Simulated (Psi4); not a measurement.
# PBE/cc-pVTZ run of N2O (nitrous oxide)

What is the energy change on altering one bond length of N2O (nitrous oxide) at PBE/cc-pVTZ? 

The calculation is run with Psi4 1.11.

8 further runs of the same task are left out: 6 that didn't finish, 2 set aside as unsound or not needed.

**Measured values to compare with.**

From NIST CCCBDB, for the gas: dipole moment 0.17 D.

The results are compared with them further down.

### 1 Starting point

N2O: 3 atoms, total charge 0, spin state singlet. SMILES: `N#[N+][O-]`. The coordinates come from a PBE0-D4/def2-TZVP relaxation.

Bond lengths: N1–N2 1.118 Å, N2–O3 1.174 Å. Angles: N1–N2–O3 180.0°.

### 2 The energy at PBE/cc-pVTZ

The input, n2o.xyz:

```xyz
3
N2O
N     -0.511700     1.001300    -0.167900
N     -0.008400     0.016500    -0.002800
O      0.520100    -1.017800     0.170700
```

The input, n2o_ase.py:

```python
import numpy as np
from ase.calculators.psi4 import Psi4
from ase.io import read

atoms = read('n2o.xyz')
calc = Psi4(atoms=atoms, method='pbe', basis='cc-pVTZ', memory='1600MB', num_threads=1, charge=0, multiplicity=1, label='n2o')
calc.psi4.set_options({'puream': True, 'e_convergence': 1e-09, 'd_convergence': 1e-08, 'scf_type': 'pk', 'dft_radial_points': 99, 'dft_spherical_points': 590})
atoms.calc = calc

print(f'energy: {atoms.get_potential_energy():.6f} eV')
```

Launch:

```
$ python n2o_ase.py
```

n2o.dat:

```text
[...]
  Running in c1 symmetry.
[...]
  Nuclear repulsion =   61.347861729966482
[...]
  Multiplicity = 1
[...]
  Nalpha       = 11
  Nbeta        = 11
[...]
    Number of basis functions: 90
[...]
   @RKS iter   1:  -184.43942032191515   -3.42144e-02   6.43477e-03 DIIS/ADIIS
[...]
   @RKS iter  11:  -184.55944957302259   -9.26548e-12   2.19539e-09 DIIS
[...]
    Orbital Energies [Eh]
    ---------------------
    Doubly Occupied:
       1A    -18.850416     2A    -14.195968     3A    -14.066240
       4A     -1.159759     5A     -1.005673     6A     -0.543752
       7A     -0.513933     8A     -0.513933     9A     -0.414724
      10A     -0.303413    11A     -0.303413
[...]
  @RKS Final Energy:  -184.55944957302259
   => Energetics <=
    Nuclear Repulsion Energy =             61.3478617299664819
    One-Electron Energy =                -372.2601085422676306
    Two-Electron Energy =                 148.4804021221362120
    DFT Exchange-Correlation Energy =     -22.1276048828576606
    Empirical Dispersion Energy =           0.0000000000000000
    VV10 Nonlocal Energy =                  0.0000000000000000
    Total Energy =                       -184.5594495730225901
[...]
 Multipole Moments:
 ------------------------------------------------------------------------------------
     Multipole            Electronic (a.u.)      Nuclear  (a.u.)        Total (a.u.)
 ------------------------------------------------------------------------------------
 L = 1.  Multiply by 2.5417464519 to convert [e a0] to [Debye]
 Dipole X            :          0.0304915            0.0040334            0.0345249
 Dipole Y            :         -0.0596247           -0.0078930           -0.0675177
 Dipole Z            :          0.0099761            0.0013238            0.0112999
 Magnitude           :                                                    0.0766700
[...]
```

On the terminal:

```text
energy: -5022.118427 eV
```

It took 8.1 s on 1 thread of AMD EPYC 7R43 (Zen 3), shared host; peak memory 0.76 GiB.

### 3 The distorted shape: energy and gradient at PBE/cc-pVTZ

The input, run.py:

```python
import psi4

psi4.set_memory('1600 MB')
psi4.set_num_threads(1)
psi4.core.set_output_file('psi4.out', False)

molecule = psi4.geometry("""
0 1
N     -2.16547307     4.23770706    -0.71073733
N     -1.21437391     2.37670477    -0.39874355
O      0.98284656    -1.92336325     0.32257625
units bohr
symmetry c1
""")

options = {'puream': True, 'e_convergence': 1e-09, 'd_convergence': 1e-06, 'scf_type': 'pk', 'dft_radial_points': 99, 'dft_spherical_points': 590, 'level_shift': 0.3, 'level_shift_cutoff': 1e-09, 'maxiter': 150}
psi4.set_options(options)

e_tot, wfn = psi4.gradient('pbe/cc-pVTZ', return_wfn=True)
print('gradient / Eh bohr^-1')
print(e_tot.np.round(6))
print(f'energy = {wfn.energy():.10f} Eh')
```

Launch:

```
$ python run.py
```

psi4.out:

```text
[...]
  Running in c1 symmetry.
[...]
  Nuclear repulsion =   42.663102498588827
[...]
  Multiplicity = 1
[...]
  Nalpha       = 11
  Nbeta        = 11
[...]
    Number of basis functions: 90
[...]
   @RKS iter   1:  -184.28012763457383   -6.19102e-01   4.92144e-03 DIIS/ADIIS/SHIFT
[...]
   @RKS iter  19:  -184.35890651842803   -6.58645e-10   2.35127e-07 DIIS/SHIFT
[...]
    Orbital Energies [Eh]
    ---------------------
    Doubly Occupied:
       1A    -18.855974     2A    -14.127652     3A    -14.120913
       4A     -1.057137     5A     -0.832007     6A     -0.530430
       7A     -0.448009     8A     -0.448009     9A     -0.408042
      10A     -0.269391    11A     -0.269391
[...]
  @RKS Final Energy:  -184.35890651842803
   => Energetics <=
    Nuclear Repulsion Energy =             42.6631024985888274
    One-Electron Energy =                -335.6618808880773486
    Two-Electron Energy =                 130.5019992153256965
    DFT Exchange-Correlation Energy =     -21.8621273442652146
    Empirical Dispersion Energy =           0.0000000000000000
    VV10 Nonlocal Energy =                  0.0000000000000000
    Total Energy =                       -184.3589065184280287
[...]
 Multipole Moments:
 ------------------------------------------------------------------------------------
     Multipole            Electronic (a.u.)      Nuclear  (a.u.)        Total (a.u.)
 ------------------------------------------------------------------------------------
 L = 1.  Multiply by 2.5417464519 to convert [e a0] to [Debye]
 Dipole X            :          0.0000353           -0.0000010            0.0000343
 Dipole Y            :          0.0000431           -0.0000012            0.0000419
 Dipole Z            :          0.5687296           -0.0162482            0.5524814
 Magnitude           :                                                    0.5524814
[...]
  -Total Gradient:
     Atom            X                  Y                   Z
    ------   -----------------  -----------------  -----------------
       1       -0.000000215649    -0.000000263553     0.039396236048
       2        0.000001552352     0.000001897194    -0.022718660809
       3       -0.000001337278    -0.000001634344    -0.016677502146
[...]
```

Standard output:

```text
gradient / Eh bohr^-1
[[-0.0000e+00 -0.0000e+00  3.9396e-02]
 [ 2.0000e-06  2.0000e-06 -2.2719e-02]
 [-1.0000e-06 -2.0000e-06 -1.6678e-02]]
energy = -184.3589065184 Eh
```

It took 14 s on 1 thread of AMD EPYC 7R43 (Zen 3), shared host; peak memory 0.67 GiB.

### 4 Results

At PBE/cc-pVTZ:

```
                                                         quantity          value
                                        first shape: total energy  -184.55945 Eh
                                       first shape: dipole moment         0.19 D
                                         first shape: HOMO energy       -8.26 eV
                                         first shape: LUMO energy       -1.18 eV
                                       first shape: HOMO–LUMO gap        7.07 eV
                                    distorted shape: total energy  -184.35891 Eh
                                   distorted shape: dipole moment         1.40 D
                                     distorted shape: HOMO energy       -7.33 eV
                        distorted shape: largest force on an atom     2.026 eV/Å
energy change with the N2–O3 bond stretched from 1.174 to 2.584 Å       5.457 eV
```

**Reading.** One bond (distorted shape) is far stretched, which a spin-restricted single reference describes badly; a broken-symmetry solution may lie lower. With the N2–O3 bond stretched from 1.174 to 2.584 Å the energy rises by 5.46 eV (527 kJ/mol). The first shape isn't relaxed at this level, so the change isn't measured from a minimum. A restricted reference can't describe the breaking bond well at this length. The measured dipole moment is 0.17 D (NIST CCCBDB); the computed value is 0.02 D (15 %) too high.
